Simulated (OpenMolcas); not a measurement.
# SiO (SMILES O=[Si]): a chain of runs

Aim: the energy (UHF/STO-3G), then a single-point energy (CASSCF(4,4)/STO-3G), then a single-point energy (CASPT2(4,4)/STO-3G), then the energy (SC-NEVPT2(4,4)/STO-3G), then a single-point energy (MRCI(4,4)/STO-3G) of SiO. 

The results are computed with OpenMolcas 26.06.

5 further runs of the same task are left out: 1 for a known fault of the program, 4 that didn't finish.

**Experimental background.**

The adiabatic ionisation energy of gaseous SiO is estimated as $11.59 \pm 0.01$ eV from 1+1 REMPI of a laser-ablated plume in a Paul trap, allowing for a lowering of the threshold by the trap field of at most about 17 meV [1]. An earlier photoelectron value, quoted in the same work, is $11.61 \pm 0.01$ eV [1]. The two agree within their uncertainties, though the photoelectron value is reported to disagree with an earlier fit to a Rydberg series [1].

The $A\,^1\Pi \leftarrow X\,^1\Sigma^+$ absorption of SiO in solid neon is a vibrational progression that starts at about 235 nm at 6 K [2] and extends to shorter wavelengths. A very weak progression from laser-vaporised $\mathrm{Mg_2SiO_4}$, also in neon, originates at 234 nm at 6.3 K [3]. In the gas, REMPI places the (5,0) band at 213.977 nm and the (6,0) band at 210.47 nm [1]. These are origins and single vibronic bands, not vertical excitation energies.

The Si–O stretching fundamental in solid neon lies at 1228 $\mathrm{cm^{-1}}$ at 6.3 K [3]; a second study, at 6.5 K, finds 1228.5 $\mathrm{cm^{-1}}$ in one experiment and 1228.0 $\mathrm{cm^{-1}}$ in the others [4]. Anharmonicity puts the harmonic wavenumber of the free molecule roughly 12 $\mathrm{cm^{-1}}$ above its fundamental.

Sources

[1] "IP determination and 1+1 REMPI spectrum of SiO at 210-220 nm with implications for SiO$^{+}$ ion trap loading" (2017, arXiv:1710.08905)
[2] "Formation of silicon oxide grains at low temperature" (2013, arXiv:1312.5517)
[3] "Cold condensation of dust in the ISM" (2015, arXiv:1502.00388)
[4] "Separate silicate and carbonaceous solids formed from mixed atomic and molecular species diffusing in neon ice" (2020, arXiv:2002.10728)

This is context; the session makes no direct comparison.

**1. The structure to begin with**

The species is SiO (2 atoms), meant as a singlet with charge 0. As SMILES, `O=[Si]`. The O1–Si2 distance was set to 3.772 Å, away from the relaxed value.

**2. A single-point energy at UHF/STO-3G (run 1)**

Input file mol.xyz:

```xyz
2

O     -2.562784     0.925994    -1.295992
Si     0.640700    -0.231500     0.324000
```

Input file step1.inp:

```
&GATEWAY
 BasLib=$CurrDir
 Coord=mol.xyz
 Basis=STO-3G
 Group=NoSym

&SEWARD

&SCF
 UHF
 Scramble=0.25
 PrOrbitals=1 1
```

The basis set STO-3G is read from a file made from the Basis Set Exchange's data (not shown).

The run is started by

```sh
$ export MOLCAS_MEM=1860
$ pymolcas step1.inp > step1.log
```

Log:

```text
--- Start Module: gateway ---
[...]
--- Stop Module: gateway /rc=_RC_ALL_IS_WELL_ ---
--- Start Module: seward ---
[...]
      Basis functions           14
--- Stop Module: seward /rc=_RC_ALL_IS_WELL_ ---
--- Start Module: scf ---
[...]
       Convergence after  81 Iterations
[...]
::    Total SCF energy                               -359.1959484284
[...]
      Total spin, S                                     0.9999995141
[...]
      Total electronic charge=   22.000000
      Total            charge=   -0.000000
[...]
      Dipole Moment (debye):
      Origin of the operator (angstrom)=   -0.5246    0.1895   -0.2653
                   X= -2.0731E-02               Y=  7.6587E-03               Z= -1.0690E-02           Total=  2.4550E-02
      Quadrupole Moment (debye*angstrom):
[...]
--- Stop Module: scf /rc=_RC_ALL_IS_WELL_ ---
[...]
```

It took 3.3 s on 1 thread of Arm Neoverse V1, shared host; peak memory 0.37 GiB.

**3. The energy at CASSCF(4,4)/STO-3G (run 2)**

mol.xyz is that of step 2.

Input file step2.inp:

```
>>> EXPORT MOLCAS_PRINT=2

&GATEWAY
 BasLib=$CurrDir
 Coord=mol.xyz
 Basis=STO-3G
 Group=NoSym

&SEWARD

&RASSCF
 FileOrb=$CurrDir/step1.UnaOrb
 Spin=1
 Nactel=4 0 0
 Inactive=9
 Ras2=4
 OrbListing=Nothing
```

The basis set STO-3G is read from a file made from the Basis Set Exchange's data (not shown).

The run is started by

```sh
$ export MOLCAS_MEM=1860
$ pymolcas step2.inp > step2.log
```

Log:

```text
--- Start Module: gateway ---
[...]
--- Stop Module: gateway /rc=_RC_ALL_IS_WELL_ ---
--- Start Module: seward ---
[...]
      Basis functions           14
--- Stop Module: seward /rc=_RC_ALL_IS_WELL_ ---
--- Start Module: rasscf ---
[...]
      Number of active orbitals                  4
[...]
      Spin quantum number                      0.0
[...]
      Active orbitals                            4
[...]
      Number of CSFs                            20
[...]
      Number of root(s) required                 1
[...]
      Convergence after  4 iterations
[...]
      printout of CI-coefficients larger than  0.05 for root  1
      energy=    -359.270821
      conf/sym  1111     Coeff  Weight
             1  2200  -0.43557 0.18972
             8  2002   0.43301 0.18749
            10  udud   0.43300 0.18749
            12  0220   0.43301 0.18749
            15  uudd   0.24997 0.06249
            20  0022  -0.43048 0.18531
      Natural orbitals and occupation numbers for root  1
      sym 1:   1.004415   1.004412   0.995585   0.995588
      ************************************************************************************************************************
      *                                                    Final results                                                     *
[...]
::    RASSCF root number  1 Total energy:   -359.27082135
[...]
      Total electronic charge=   22.000000
      Total            charge=   -0.000000
[...]
      Dipole Moment (debye):
      Origin of the operator (angstrom)=   -0.5246    0.1895   -0.2653
                   X= -2.0591E-02               Y=  7.5786E-03               Z= -1.0602E-02           Total=  2.4368E-02
      Quadrupole Moment (debye*angstrom):
[...]
--- Stop Module: rasscf /rc=_RC_ALL_IS_WELL_ ---
[...]
```

Run time: 1.5 s. Hardware: 1 thread of Arm Neoverse V1, shared host; peak memory 0.37 GiB.

**4. A single-point energy at CASPT2(4,4)/STO-3G (run 3)**

mol.xyz is that of step 3.

Input file step3.inp:

```
* OSi CASPT2

&gateway
  baslib
  $CurrDir
  coord
  mol.xyz
  basis
  STO-3G
  group
  NoSym

&seward

&rasscf
  fileorb
  $CurrDir/step2.RasOrb
  spin
  1
  nactel
  4 0 0
  inactive
  9
  ras2
  4
  orblisting
  Nothing

&caspt2
  imaginary
  0.1
  frozen
  6
```

The basis set STO-3G is read from a file made from the Basis Set Exchange's data (not shown).

The run is started by

```sh
$ export MOLCAS_MEM=1860
$ pymolcas step3.inp > step3.log
```

Log:

```text
--- Start Module: gateway ---

                                              &GATEWAY

                       available to each process: 1.9 GB of memory, 1 thread

 Basis Set     1 Label: O.STO-3G
 Basis set is read from library:.
 basistype.tbl is not found

 Basis Set     2 Label: SI.STO-3G
 Basis set is read from library:.
 basistype.tbl is not found

++    Symmetry information:
      ---------------------

                    Character Table for C1

                             E
                    a        1  x, y, xy, Rz, z, xz, Ry, yz, Rx, I
--

++    Basis set information:
      ----------------------

      Basis set label: O.STO-3G.........

[... 84 lines left out ...]
      Nuclear repulsion energy =   15.71341153
[... 85 lines left out ...]
      Note: transformation to natural orbitals
[... 4 lines left out ...]
      conf/sym  1111     Coeff  Weight
[... 14 lines left out ...]
++    Final optimization conditions:
[... 16 lines left out ...]
::    RASSCF root number  1 Total energy:   -359.27082135
[... 42 lines left out ...]
      Natural orbitals for root   1 are written to the RASORB.1 file
[... 53 lines left out ...]
      Imaginary shift                            0.10
[... 11 lines left out ...]
++ CASPT2 computation for group   1

********************************************************************************
 Multi-State initialization phase begins for group   1
--------------------------------------------------------------------------------
********************************************************************************
 Compute H0 matrices for state    1
--------------------------------------------------------------------------------
--------------------------------------------------------------------------------
 H0 matrices have been computed.

********************************************************************************
  CASPT2 EQUATION SOLUTION
--------------------------------------------------------------------------------
 Invalid disk address                    -8
 I/O error in DaFile_checkarg
 Unit =                    45

--- Stop Module: caspt2 /rc=-6 ---

.########################.
.# Non-zero return code #.
.########################.

    Timing: Wall=1.39 User=1.05 System=0.32
```

Run time: 1.6 s. Hardware: 1 thread of Arm Neoverse V1, shared host; peak memory 0.37 GiB.

The job broke off with an error.

**5. The energy at SC-NEVPT2(4,4)/STO-3G (run 4)**

mol.xyz is that of step 4.

Input file step4.input:

```
&GATEWAY
 BasLib = $CurrDir
 Coord = mol.xyz
 Basis = STO-3G
 Group = NoSym

&SEWARD

&RASSCF
 FileOrb = $CurrDir/step2.RasOrb
 Spin = 1
 Nactel = 4 0 0
 Inactive = 9
 Ras2 = 4
 OrbListing = Nothing

&CASPT2
 SC-NEVPT2
 Frozen = 6
```

The basis set STO-3G is read from a file made from the Basis Set Exchange's data (not shown).

The run is started by

```sh
$ export MOLCAS_MEM=1860
$ pymolcas step4.input > step4.log
```

Log:

```text
--- Start Module: gateway ---
[...]
--- Stop Module: gateway /rc=_RC_ALL_IS_WELL_ ---
[...]
      Basis functions           14
[...]
--- Start Module: rasscf ---
[...]
      Number of active orbitals                  4
[...]
      Spin quantum number                      0.0
[...]
      Active orbitals                            4
[...]
      Number of CSFs                            20
[...]
      Number of root(s) required                 1
[...]
      Convergence after  4 iterations
[...]
      printout of CI-coefficients larger than  0.05 for root  1
      energy=    -359.270821
      conf/sym  1111     Coeff  Weight
             1  2200  -0.43557 0.18972
             8  2002   0.43301 0.18749
            10  udud   0.43300 0.18749
            12  0220   0.43301 0.18749
            15  uudd   0.24997 0.06249
            20  0022  -0.43048 0.18531
      Natural orbitals and occupation numbers for root  1
      sym 1:   1.004415   1.004412   0.995585   0.995588
      ************************************************************************************************************************
      *                                                    Final results                                                     *
[...]
::    RASSCF root number  1 Total energy:   -359.27082135
[...]
      Total electronic charge=   22.000000
      Total            charge=   -0.000000
[...]
      Dipole Moment (debye):
      Origin of the operator (angstrom)=   -0.5246    0.1895   -0.2653
                   X= -2.0593E-02               Y=  7.5760E-03               Z= -1.0599E-02           Total=  2.4368E-02
      Quadrupole Moment (debye*angstrom):
[...]
--- Stop Module: rasscf /rc=_RC_ALL_IS_WELL_ ---
--- Start Module: caspt2 ---
[...]
 ###    WARNING: User changed nr of frozen orbitals.                         ###
 ###############################################################################
[...]
      E2 (Variational):          -0.0073052355
[...]
      E2 (Variational):          -0.0073051812
      Total energy:            -359.2781265304
[...]
      Reference weight:           0.99475
[...]
::    SC-NEVPT2 Root  1     Total energy:   -359.27812653
[...]
--- Stop Module: caspt2 /rc=_RC_ALL_IS_WELL_ ---
[...]
```

It took 1.6 s on 1 thread of Arm Neoverse V1, shared host; peak memory 0.37 GiB.

**6. The energy at MRCI(4,4)/STO-3G (run 5)**

mol.xyz is that of step 5.

Input file step5.inp:

```
* OSi MRCI
>>> EXPORT MOLCAS_PRINT=2
&GATEWAY
BasLib=$CurrDir
Coord=mol.xyz
Basis=STO-3G
Group=NoSym
&SEWARD
&RASSCF
FileOrb=$CurrDir/step2.RasOrb
Spin=1
Nactel=4 0 0
Inactive=9
Ras2=4
OrbListing=Nothing
&MOTRA
LumOrb
Frozen=6
&GUGA
Electrons=10
Spin=1
Inactive=3
Active=4
CIAll=1
&MRCI
SDCI
```

The basis set STO-3G is read from a file made from the Basis Set Exchange's data (not shown).

The run is started by

```sh
$ export MOLCAS_MEM=1860
$ pymolcas step5.inp > step5.log
```

Log:

```text
--- Start Module: gateway ---
[...]
--- Stop Module: gateway /rc=_RC_ALL_IS_WELL_ ---
[...]
      Basis functions           14
[...]
      Number of active orbitals                  4
[...]
      Spin quantum number                      0.0
[...]
      Active orbitals                            4
[...]
      Number of CSFs                            20
[...]
      Number of root(s) required                 1
[...]
      Convergence after  4 iterations
[...]
      printout of CI-coefficients larger than  0.05 for root  1
      energy=    -359.270821
      conf/sym  1111     Coeff  Weight
             1  2200  -0.43557 0.18972
             8  2002   0.43301 0.18749
            10  udud   0.43300 0.18749
            12  0220   0.43301 0.18749
            15  uudd   0.24997 0.06249
            20  0022  -0.43048 0.18531
      Natural orbitals and occupation numbers for root  1
      sym 1:   1.004415   1.004412   0.995585   0.995588
      ************************************************************************************************************************
      *                                                    Final results                                                     *
[...]
::    RASSCF root number  1 Total energy:   -359.27082135
[...]
      Dipole Moment (debye):
      Origin of the operator (angstrom)=   -0.5246    0.1895   -0.2653
                   X= -2.0593E-02               Y=  7.5760E-03               Z= -1.0599E-02           Total=  2.4368E-02
      Quadrupole Moment (debye*angstrom):
[...]
      *** WARNING: Default frozen orbitals is overwritten by user input.
      *** Default values:   3
[...]
--- Start Module: guga ---
[...]
--- Stop Module: guga /rc=_RC_ALL_IS_WELL_ ---
--- Start Module: mrci ---
[...]
       (But an ACPF correction will be computed)
       USE THE DEFAULT ACPF G-VALUE GFAC=  0.20000000000000001
[...]
                      CI ENERGY:  -359.28424116
[...]
                ACPF CORRECTION:    -0.00019613
[...]
      Total electronic charge=   22.000000
      Total            charge=   -0.000000
[...]
     ACPF CORRECTION:     -0.00019613
[...]
  CI State   1     Total energy:   -359.28424116     QDav:     -0.00024606     QACPF:     -0.00019613
[...]
--- Stop Module: mrci /rc=_RC_ALL_IS_WELL_ ---
[...]
```

It took 2 s on 1 thread of Arm Neoverse V1, shared host; peak memory 0.37 GiB.

**7. What came out**

| quantity | value |
| --- | --- |
| run 1, UHF/STO-3G: total energy | -359.19595 Eh |
| run 1, UHF/STO-3G: dipole moment | 0.02 D |
| run 1, UHF/STO-3G: HOMO energy | -2.94 eV |
| run 1, UHF/STO-3G: LUMO energy | 7.86 eV |
| run 1, UHF/STO-3G: HOMO–LUMO gap | 10.81 eV |
| run 1, UHF/STO-3G: ⟨S²⟩ | 2.000 |
| run 2, CASSCF(4,4)/STO-3G: total energy | -359.27082 Eh |
| run 2, CASSCF(4,4)/STO-3G: dipole moment (CASSCF density) | 0.02 D |
| run 4, SC-NEVPT2(4,4)/STO-3G: total energy | -359.27813 Eh |
| run 4, SC-NEVPT2(4,4)/STO-3G: dipole moment (CASSCF density) | 0.02 D |
| run 5, MRCI(4,4)/STO-3G: total energy | -359.28424 Eh |
| run 5, MRCI(4,4)/STO-3G: dipole moment (CASSCF density) | 0.02 D |
| run 3, CASPT2(4,4)/STO-3G | no result (crashed) |

**Reading.** ⟨S²⟩ (run 1, UHF/STO-3G) is 2.00 where a pure singlet has 0.00: the reference is spin-contaminated. The run (run 1, UHF/STO-3G) may have ended on a state above the lowest. 1 of the 5 runs did not end normally.
